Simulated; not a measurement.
## Work function of the (111) face of fcc Au: levels of theory against measurement

Reference value: 5.33 ± 0.06 eV (measured, temperature not stated, our sources range from 5.26 to 5.33; as tabulated in Patra et al. (2017), arXiv:1702.08515).

| level (code) | value (eV) | difference (eV) |
|---|---|---|
| LDA | 5.58 | +0.25 |
| PBE | 5.19 | -0.14 |
| PBEsol | 5.31 | -0.020 |
| r²SCAN | 5.19 | -0.14 |
| HSE06 | 5.11 | -0.22 |

Once the reference is moved by up to 0.10 eV (a margin picked here for doubts on the reference and the settings, and for temperature and zero-point motion) and values within 0.033 eV count as equal, the nearest can be PBEsol (-0.020 eV), PBE (-0.14 eV), r²SCAN (-0.14 eV) or LDA (+0.25 eV).

Density-functional levels without +SOC have no spin–orbit coupling. Computed faces are unreconstructed. HSE06: exact exchange on metals is sensitive to the k mesh and can open a false gap. Values are at the level's own relaxed cell; HSE06 at the r²SCAN cell. The program's density-functional and Hartree–Fock values are scalar-relativistic unless marked +SOC, with PAW data made under PBE.

Differences are worked out from the printed values.

The program is a code for electronic structure.
